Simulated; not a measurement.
Rock-salt MgSe was calculated with r²SCAN+rVV10 (PAW).

Run with plane-wave cutoff 500 eV, 10×10×10 k mesh, gaussian smearing 0.02 eV, scalar-relativistic PAW data made under PBE.

Computed at the level's own relaxed cell.

Question: Give the computed volume per atom, equilibrium lattice constant a and band gap.

Answer: 
- volume per atom: 20.28 Å³/atom
- equilibrium lattice constant a: 5.454 Å
- band gap: 2.47 eV (on the SCF k mesh)

Measured, for comparison: equilibrium volume per atom 20.35 Å³/atom, lattice constant a 5.46 Å (room temperature, no zero-point or thermal correction; as tabulated in Lucero et al. (2012), arXiv:1111.4515). Computed (rounded) less measured: equilibrium volume per atom -0.3 %, lattice constant a -0.1 %. A static lattice is as a rule a little smaller and stiffer than an uncorrected measurement, which narrows the difference in the equilibrium volume per atom and would widen misses of the other sign.

Spin–orbit coupling is not included.

The computed numbers hold no vibrational or temperature effects.

The result took about 18 core-seconds (a rough figure).
